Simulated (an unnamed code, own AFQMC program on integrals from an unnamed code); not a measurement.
# BSiH2 (doublet): AFQMC on the coupled-cluster ladder at distance Si1–B2 = 2.186 Å, cc-pVDZ

Aim: compute BSiH2 (doublet) with auxiliary-field quantum Monte Carlo on the same integrals as coupled cluster, and set the energies side by side.

Method: cc-pVDZ, frozen cores; program: unnamed code, Gaussian basis, and an in-house AFQMC program on its integrals; all values are calculated.

To be run: PBE (unrestricted); r2SCAN (unrestricted); PBE0 (unrestricted); B3LYP (unrestricted); wB97M-V (unrestricted); B2PLYP (unrestricted); CCSD(T) on UHF; CCSDT(Q) on UHF; Phaseless AFQMC, CISD trial on UHF; Phaseless AFQMC, single-determinant trial on UHF; Free-projection AFQMC, CISD trial on UHF.

3 further runs of the same task are left out: 3 that didn't finish.

## 1. What is computed

The geometry derives from a PBE0/def2-TZVP stationary point (not a proven minimum). One bond is set to the value named and the two fragments are kept rigid.

4 atoms, charge 0, spin multiplicity 2.

Atoms are counted from 1 here; the program's logs count them from 0.

Bond lengths: Si1–B2 2.186 Å, Si1–H3 1.501 Å, Si1–H4 1.501 Å. Angles: B2–Si1–H3 102.8°, B2–Si1–H4 102.8°, H3–Si1–H4 107.0°.

## 2. PBE (unrestricted)

File in.yaml:

```yaml
crystal:
  periodic: [false, false, false]
  atoms:
    - {symbol: Si, position_ang: [-0.090447, 0.000000, 0.555388]}
    - {symbol: B, position_ang: [0.103637, -0.000001, -1.621979]}
    - {symbol: H, position_ang: [0.704328, -1.206838, 0.960806]}
    - {symbol: H, position_ang: [0.704329, 1.206839, 0.960804]}
basis:
  gaussian: {orbitals: cc-pVDZ}
magnetization: {spin_polarized: true, initial_magnetization: 1}
hamiltonian: {xc: {name: PBE}}
output: {orbitals: {seedname: orbitals}}
```

Started as:

```sh
$ dft run in.yaml --threads 1 --pin off --events-out ev --progress --plain --max-ram 1382MiB
```

What it wrote:

```text
Functional definition: PBE
  name "PBE"
  cite "Perdew, Burke & Ernzerhof, Phys. Rev. Lett. 77, 3865 (1996) doi:10.1103/PhysRevLett.77.3865"
  parent pbe
  parameter kappa = 0.804
  parameter beta = 0.06672455060314922
  exchange = pbe_x(kappa = kappa, mu = beta*pi^2/3)
  correlation = pbe_c(beta = beta)
508 factors; their error is unknown
mean field evaluation 1: about -8574.8679 eV, gradient 8.7e0 eV
mean field evaluation 2: about -8572.5381 eV, gradient 1.7e1 eV
mean field evaluation 4: about -8575.6463 eV, gradient 2.1e0 eV
mean field evaluation 8: about -8575.6989 eV, gradient 8.9e-2 eV
mean field evaluation 16: about -8575.6809 eV, gradient 1.1e-3 eV
mean field evaluation 32: about -8574.6838 eV, gradient 8.1e-1 eV
mean field -8575.68093490 eV, -315.1504615524 hartree, gradient 6.0e-6 eV, S^2 0.789203; 6 other end points of the search recorded, 0 dependent functions left out
reference -8575.68096597 eV, -315.1504626940 hartree; 11, 10 occupied and 31, 32 virtual orbitals, 508 factors
Total energy: -8575.68096597 eV, -315.1504626940 hartree
```

It took 0.78 s on 1 thread of AMD EPYC 9R45 (Zen 5), shared host.

From the report: ⟨S²⟩ of the determinant 0.789 (pure doublet: 0.75).

## 3. r2SCAN (unrestricted)

Edit in.yaml of step 2 so:

```diff
@@ -10,3 +10,2 @@
 magnetization: {spin_polarized: true, initial_magnetization: 1}
-hamiltonian: {xc: {name: PBE}}
-output: {orbitals: {seedname: orbitals}}
+hamiltonian: {xc: {name: r2SCAN}}
```

Launched as before.

What it wrote:

```text
Functional definition: r2SCAN
  name "r2SCAN"
  cite "Furness, Kaplan, Ning, Perdew & Sun, J. Phys. Chem. Lett. 11, 8208 (2020) doi:10.1021/acs.jpclett.0c02405"
  cite "Furness, Kaplan, Ning, Perdew & Sun, J. Phys. Chem. Lett. 11, 9248 (2020) doi:10.1021/acs.jpclett.0c03077"
  parent r2scan
  parameter k0 = 0.174
  parameter k1 = 0.065
  parameter a1 = 4.9479
  exchange = r2scan_x(k0 = k0, k1 = k1, a1 = a1)
  correlation = r2scan_c
508 factors; their error is unknown
mean field evaluation 1: about -8578.9467 eV, gradient 8.0e0 eV
mean field evaluation 2: about -8576.1316 eV, gradient 1.8e1 eV
mean field evaluation 4: about -8579.6666 eV, gradient 1.5e0 eV
mean field evaluation 8: about -8579.7179 eV, gradient 1.8e-1 eV
mean field evaluation 16: about -8579.7030 eV, gradient 1.2e-3 eV
mean field evaluation 32: about -8579.6598 eV, gradient 4.5e-1 eV
mean field -8579.70298604 eV, -315.2982692055 hartree, gradient 1.1e-5 eV, S^2 0.902625; 3 other end points of the search recorded, 0 dependent functions left out
reference -8579.70299605 eV, -315.2982695734 hartree; 11, 10 occupied and 31, 32 virtual orbitals, 508 factors
Total energy: -8579.70299605 eV, -315.2982695734 hartree
```

It took 1.6 s on 1 thread of AMD EPYC 9R45 (Zen 5), shared host.

From the report: ⟨S²⟩ of the determinant 0.903 (pure doublet: 0.75).

## 4. PBE0 (unrestricted)

Edit in.yaml of step 3 so:

```diff
@@ -10,2 +10,3 @@
 magnetization: {spin_polarized: true, initial_magnetization: 1}
-hamiltonian: {xc: {name: r2SCAN}}
+hamiltonian: {xc: {name: PBE0}}
+output: {orbitals: {seedname: orbitals}}
```

Same command.

What it wrote:

```text
Functional definition: PBE0
  name "PBE0"
  cite "Adamo & Barone, J. Chem. Phys. 110, 6158 (1999) doi:10.1063/1.478522"
  cite "Perdew, Burke & Ernzerhof, Phys. Rev. Lett. 77, 3865 (1996) doi:10.1103/PhysRevLett.77.3865"
  parent pbe
  parameter a = 0.25
  parameter kappa = 0.804
  parameter beta = 0.06672455060314922
  exchange = (1 - a)*pbe_x(kappa = kappa, mu = beta*pi^2/3) + a*exact_x
  correlation = pbe_c(beta = beta)
402 factors; integrals over basis functions are off by at most 1.1e-3 eV
mean field evaluation 1: about -8575.7567 eV, gradient 7.7e0 eV
mean field evaluation 2: about -8574.6041 eV, gradient 1.3e1 eV
mean field evaluation 4: about -8576.4668 eV, gradient 8.0e-1 eV
mean field evaluation 8: about -8576.5408 eV, gradient 2.7e-1 eV
mean field evaluation 16: about -8576.5526 eV, gradient 1.2e-2 eV
mean field evaluation 32: about -8575.7602 eV, gradient 3.8e0 eV
mean field -8576.55259081 eV, -315.1824943161 hartree, gradient 3.1e-5 eV, S^2 0.893801; 3 other end points of the search recorded, 0 dependent functions left out
reference -8576.55261416 eV, -315.1824951741 hartree; 11, 10 occupied and 31, 32 virtual orbitals, 402 factors
Total energy: -8576.55261416 eV, -315.1824951741 hartree
```

Run time: 0.72 s. Hardware: 1 thread of AMD EPYC 9R45 (Zen 5), shared host.

From the report: ⟨S²⟩ of the determinant 0.894 (pure doublet: 0.75).

## 5. B3LYP (unrestricted)

Edit in.yaml of step 4 so:

```diff
@@ -10,3 +10,2 @@
 magnetization: {spin_polarized: true, initial_magnetization: 1}
-hamiltonian: {xc: {name: PBE0}}
-output: {orbitals: {seedname: orbitals}}
+hamiltonian: {xc: {name: B3LYP}}
```

Launched as before.

What it wrote:

```text
Functional definition: B3LYP
  name "B3LYP"
  cite "Stephens, Devlin, Chabalowski & Frisch, J. Phys. Chem. 98, 11623 (1994) doi:10.1021/j100096a001"
  cite "Becke, Phys. Rev. A 38, 3098 (1988) doi:10.1103/PhysRevA.38.3098"
  cite "Lee, Yang & Parr, Phys. Rev. B 37, 785 (1988) doi:10.1103/PhysRevB.37.785"
  cite "Vosko, Wilk & Nusair, Can. J. Phys. 58, 1200 (1980) doi:10.1139/p80-159"
  parameter a0 = 0.2
  parameter ax = 0.72
  parameter ac = 0.81
  exchange = (1 - a0 - ax)*slater_x + ax*b88_x + a0*exact_x
  correlation = (1 - ac)*vwn_rpa_c + ac*lyp_c
402 factors; integrals over basis functions are off by at most 1.1e-3 eV
mean field evaluation 1: about -8580.8933 eV, gradient 8.0e0 eV
mean field evaluation 2: about -8579.6814 eV, gradient 1.4e1 eV
mean field evaluation 4: about -8581.6135 eV, gradient 8.3e-1 eV
mean field evaluation 8: about -8581.6727 eV, gradient 1.0e-1 eV
mean field evaluation 16: about -8581.6740 eV, gradient 1.6e-3 eV
mean field evaluation 32: about -8580.5588 eV, gradient 4.1e0 eV
mean field -8581.67398330 eV, -315.3707020189 hartree, gradient 4.4e-5 eV, S^2 0.832953; 3 other end points of the search recorded, 0 dependent functions left out
reference -8581.67419323 eV, -315.3707097336 hartree; 11, 10 occupied and 31, 32 virtual orbitals, 402 factors
Total energy: -8581.67419323 eV, -315.3707097336 hartree
```

Run time: 0.72 s. Hardware: 1 thread of AMD EPYC 9R45 (Zen 5), shared host.

From the report: ⟨S²⟩ of the determinant 0.833 (pure doublet: 0.75).

## 6. wB97M-V (unrestricted)

Edit in.yaml of step 5 so:

```diff
@@ -10,2 +10,3 @@
 magnetization: {spin_polarized: true, initial_magnetization: 1}
-hamiltonian: {xc: {name: B3LYP}}
+hamiltonian: {xc: {name: wB97M-V}}
+output: {orbitals: {seedname: orbitals}}
```

Launched as before.

What it wrote:

```text
Functional definition: wB97M-V
  name "wB97M-V"
  cite "Mardirossian & Head-Gordon, J. Chem. Phys. 144, 214110 (2016) doi:10.1063/1.4952647"
  cite "Becke, J. Chem. Phys. 107, 8554 (1997) doi:10.1063/1.475007"
  cite "Vydrov & Van Voorhis, J. Chem. Phys. 133, 244103 (2010) doi:10.1063/1.3521275"
  # Of w^i u^j: cxij and so on, Table III.
  parameter omega = 0.3/bohr
  parameter cx = 0.15
  parameter cx01 = 1.007
  parameter cx10 = 0.259
  parameter css00 = 0.443
  parameter css04 = -1.437
  parameter css10 = -4.535
  parameter css20 = -3.390
  parameter css43 = 4.278
  parameter cos00 = 1.000
  parameter cos10 = 1.358
  parameter cos20 = 2.924
  parameter cos21 = -8.812
  parameter cos60 = -1.390
  parameter cos61 = 9.142
  parameter b = 6.0
  parameter c = 0.01
  gx(w, u) = 1 - cx + cx01*u + cx10*w
  gss(w, u) = css00 + css04*u^4 + css10*w + css20*w^2 + css43*w^4*u^3
  gos(w, u) = cos00 + cos10*w + (cos20 + cos21*u)*w^2 + (cos60 + cos61*u)*w^6
  exchange = spin_sum(e_x_unif_sr(omega)*gx(b97_w, b97_u_x)) + cx*exact_x_sr(omega) + exact_x_lr(omega)
  correlation = spin_sum(e_c_pw_mod_same_spin*gss(b97_w, b97_u_same))
      + integral(e_c_pw_mod_opposite_spin*gos(b97_w_opposite, b97_u_opposite)) + vv10(b, c)
402 factors; integrals over basis functions are off by at most 1.1e-3 eV
149 factors; integrals over basis functions are off by at most 4.6e-6 eV
mean field evaluation 1: about -8578.8141 eV, gradient 7.8e0 eV
mean field evaluation 2: about -8579.2477 eV, gradient 6.7e0 eV
mean field evaluation 4: about -8579.6719 eV, gradient 3.9e-1 eV
mean field evaluation 8: about -8579.7144 eV, gradient 1.3e-1 eV
mean field evaluation 16: about -8579.7186 eV, gradient 7.2e-3 eV
mean field evaluation 32: about -8578.8157 eV, gradient 3.5e0 eV
mean field -8579.71863988 eV, -315.2988444735 hartree, gradient 2.7e-5 eV, S^2 0.793661; 2 other end points of the search recorded, 0 dependent functions left out
reference -8579.71867393 eV, -315.2988457247 hartree; 11, 10 occupied and 31, 32 virtual orbitals, 402 factors
Total energy: -8579.71867393 eV, -315.2988457247 hartree
```

Run time: 2.4 s. Hardware: 1 thread of AMD EPYC 9R45 (Zen 5), shared host.

From the report: ⟨S²⟩ of the determinant 0.794 (pure doublet: 0.75).

## 7. B2PLYP (unrestricted)

Edit in.yaml of step 6 so:

```diff
@@ -10,3 +10,3 @@
 magnetization: {spin_polarized: true, initial_magnetization: 1}
-hamiltonian: {xc: {name: wB97M-V}}
-output: {orbitals: {seedname: orbitals}}
+hamiltonian: {xc: {name: B2PLYP}}
+correlation: {electrons: outside_noble_gas}
```

Same command.

What it wrote:

```text
Functional definition: B2PLYP
  name "B2PLYP"
  cite "Grimme, J. Chem. Phys. 124, 034108 (2006) doi:10.1063/1.2148954"
  cite "Becke, Phys. Rev. A 38, 3098 (1988) doi:10.1103/PhysRevA.38.3098"
  cite "Lee, Yang & Parr, Phys. Rev. B 37, 785 (1988) doi:10.1103/PhysRevB.37.785"
  parameter a = 0.53
  parameter c = 0.27
  exchange = (1 - a)*b88_x + a*exact_x
  correlation = (1 - c)*lyp_c + c*(mp2_os + mp2_ss)
402 factors; integrals over basis functions are off by at most 1.1e-3 eV
mean field evaluation 1: about -8574.1878 eV, gradient 7.8e0 eV
mean field evaluation 2: about -8574.2042 eV, gradient 7.8e0 eV
mean field evaluation 4: about -8575.0673 eV, gradient 1.3e0 eV
mean field evaluation 8: about -8575.1939 eV, gradient 4.3e-1 eV
mean field evaluation 16: about -8575.2203 eV, gradient 8.8e-3 eV
mean field evaluation 32: about -8570.4477 eV, gradient 9.5e0 eV
mean field evaluation 64: about -8575.1897 eV, gradient 4.5e-1 eV
mean field -8575.22029590 eV, -315.1335333814 hartree, gradient 7.5e-6 eV, S^2 1.005899; 5 other end points of the search recorded, 0 dependent functions left out
6 core orbitals not correlated: weight in the atoms' cores, before any rotation towards them, 1.000 or more for the frozen orbitals, at most 0.000 for the correlated occupied ones
reference -8575.22042911 eV, -315.1335382767 hartree; 5, 4 occupied and 31, 32 virtual orbitals, 402 factors
second order -4.79542647 eV of doubles, -0.00000000 eV of singles
Total energy: -8576.51519426 eV, -315.1811200182 hartree
```

Wall time 1.6 s (1 thread of AMD EPYC 9R45 (Zen 5), shared host).

From the report: ⟨S²⟩ of the determinant 1.006 (pure doublet: 0.75).

## 8. CCSD(T) on UHF

Edit in.yaml of step 7 so:

```diff
@@ -10,3 +10,2 @@
 magnetization: {spin_polarized: true, initial_magnetization: 1}
-hamiltonian: {xc: {name: B2PLYP}}
-correlation: {electrons: outside_noble_gas}
+correlation: {method: ccsd_t, electrons: outside_noble_gas, hamiltonian_folder: ham}
```

Launched as before.

What it wrote:

```text
Functional definition: HF
  name "HF"
  cite "Fock, Z. Phys. 61, 126 (1930) doi:10.1007/BF01340294"
  parent pbe
  exchange = exact_x
  correlation = 0
402 factors; integrals over basis functions are off by at most 1.1e-3 eV
mean field evaluation 1: about -8559.0478 eV, gradient 9.4e0 eV
mean field evaluation 2: about -8559.0679 eV, gradient 9.4e0 eV
mean field evaluation 4: about -8560.5310 eV, gradient 2.1e0 eV
mean field evaluation 8: about -8561.0040 eV, gradient 5.5e-1 eV
mean field evaluation 16: about -8561.0459 eV, gradient 1.8e-4 eV
mean field evaluation 32: about -8561.0459 eV, gradient 4.7e-5 eV
mean field evaluation 64: about -8561.0459 eV, gradient 8.8e-6 eV
mean field evaluation 96: about -8561.0015 eV, gradient 3.9e-1 eV
mean field evaluation 128: about -8560.5634 eV, gradient 3.2e-4 eV
mean field evaluation 160: about -8555.2426 eV, gradient 1.5e1 eV
mean field evaluation 192: about -8559.2082 eV, gradient 1.6e0 eV
mean field evaluation 224: about -8558.8716 eV, gradient 8.7e-1 eV
mean field evaluation 256: about -8558.7664 eV, gradient 1.9e0 eV
mean field evaluation 288: about -8560.0402 eV, gradient 7.4e-4 eV
mean field evaluation 320: about -8559.7151 eV, gradient 4.2e-2 eV
mean field evaluation 352: about -8559.9253 eV, gradient 3.9e-3 eV
mean field evaluation 384: about -8558.7104 eV, gradient 1.7e0 eV
mean field evaluation 416: about -8560.4521 eV, gradient 1.3e0 eV
mean field evaluation 448: about -8560.0402 eV, gradient 1.5e-2 eV
mean field evaluation 480: about -8557.0547 eV, gradient 7.0e0 eV
mean field evaluation 512: about -8558.1225 eV, gradient 1.8e0 eV
mean field evaluation 544: about -8560.5265 eV, gradient 4.1e-4 eV
mean field evaluation 576: about -8559.7303 eV, gradient 9.0e-2 eV
mean field evaluation 608: about -8558.5097 eV, gradient 1.5e-2 eV
mean field evaluation 640: about -8556.1655 eV, gradient 1.0e1 eV
mean field evaluation 672: about -8560.4296 eV, gradient 2.7e-1 eV
mean field -8561.04591233 eV, -314.6126343929 hartree, gradient 2.8e-6 eV, S^2 1.252138; 20 other end points of the search recorded, 0 dependent functions left out
determinant -8561.04591233 eV, -314.6126343929 hartree, with singles and doubles -8565.79824940 eV, -314.7872795589 hartree
determinant -8560.81803098 eV, -314.6042599077 hartree, with singles and doubles -8565.52422772 eV, -314.7772094477 hartree
determinant -8560.57330849 eV, -314.5952665222 hartree, with singles and doubles -8564.81442709 eV, -314.7511247560 hartree
determinant -8560.56337864 eV, -314.5949016067 hartree, with singles and doubles -8565.29935667 eV, -314.7689455893 hartree
determinant -8560.04019852 eV, -314.5756750921 hartree, with singles and doubles -8564.64158264 eV, -314.7447728396 hartree
determinant -8559.92531194 eV, -314.5714530880 hartree, with singles and doubles -8564.46520929 eV, -314.7382912383 hartree
determinant -8559.73109994 eV, -314.5643159287 hartree, with singles and doubles -8564.17326698 eV, -314.7275625562 hartree
determinant -8559.71518473 eV, -314.5637310555 hartree, with singles and doubles -8564.16237040 eV, -314.7271621143 hartree
determinant -8559.22412016 eV, -314.5456847655 hartree, with singles and doubles -8564.62869922 eV, -314.7442993825 hartree
determinant -8558.49908252 eV, -314.5190401237 hartree, with singles and doubles -8563.75178944 eV, -314.7120735424 hartree
determinant -8557.85692469 eV, -314.4954412585 hartree, with singles and doubles -8563.23877236 eV, -314.6932205125 hartree
determinant -8561.04591233 eV, -314.6126343929 hartree, with singles and doubles -8565.83450704 eV, -314.7886120025 hartree
determinant -8560.81803098 eV, -314.6042599077 hartree, with singles and doubles -8565.62017935 eV, -314.7807356053 hartree
determinant -8560.56337864 eV, -314.5949016067 hartree, with singles and doubles -8565.82433206 eV, -314.7882380790 hartree
determinant -8560.52648065 eV, -314.5935456306 hartree, with singles and doubles -8565.64229460 eV, -314.7815483257 hartree
determinant -8560.47200060 eV, -314.5915435256 hartree, with singles and doubles -8565.75122897 eV, -314.7855515899 hartree
6 core orbitals not correlated: weight in the atoms' cores, before any rotation towards them, 1.000 or more for the frozen orbitals, at most 0.000 for the correlated occupied ones
reference -8561.04591233 eV, -314.6126343929 hartree; 5, 4 occupied and 31, 32 virtual orbitals, 402 factors
second order -3.44248444 eV of doubles, -0.00000000 eV of singles
cycle   1  -4.78859278 eV  change    1.9e-6 eV  update   5.9e-6
perturbative correction -0.19028913 eV, -0.0069929965 hartree
Total energy: -8566.02479425 eV, -314.7956049284 hartree
```

Run time: 3 s. Hardware: 1 thread of AMD EPYC 9R45 (Zen 5), shared host.

From the report: ⟨S²⟩ of the determinant 1.252 (pure doublet: 0.75); correlation -4.9789 eV; T1 0.074; largest double amplitude 0.10. The determinant is far from a pure spin state, so its energy mixes those of several spin states (harmless only where they are near-degenerate, as at dissociation).

This run also writes the integrals to the folder ham.

(Part 1 of 2 ends here.)
